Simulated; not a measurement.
VN (rock salt, Fm-3m), plane-wave PAW LDA, all energies at zero smearing, with the estimated change up to a 700 eV cutoff added, with one set of potentials and settings (totals compare only within such a set). Cell of 2 atoms (1 V, 1 N): -3236.796 eV.

| element | reference phase | E (eV/atom) |
|---|---|---|
| V | Im-3m, 1 atoms in the cell | -2860.4601 |
| N | P4_2/mnm, 4 atoms in the cell | -373.6497 |

Formation energy per atom, worked out: (-3236.796 − 1×(-2860.4601) − 1×(-373.6497))/2 = -1.343 eV/atom (-130 kJ per mol of atoms), at 0 K, without zero-point energy or fitted corrections.

Measured, for comparison: ΔH_f (eV/atom) -1.13 [room temperature; 298 K; as given in Rico Friedrich, Stefano Curtarolo, The Journal of Chemical Physics (2024), arXiv:2310.18187] against -1.34. The calculation is for a static lattice.

The LDA relaxation kept the symmetry of its start; of distortions, only those at the zone centre were tested. No spin polarisation was allowed. The references are the lowest solids computed at this level, not always the standard phases (solids in place of the gases).

Potentials: the later of the program's two PAW sets.
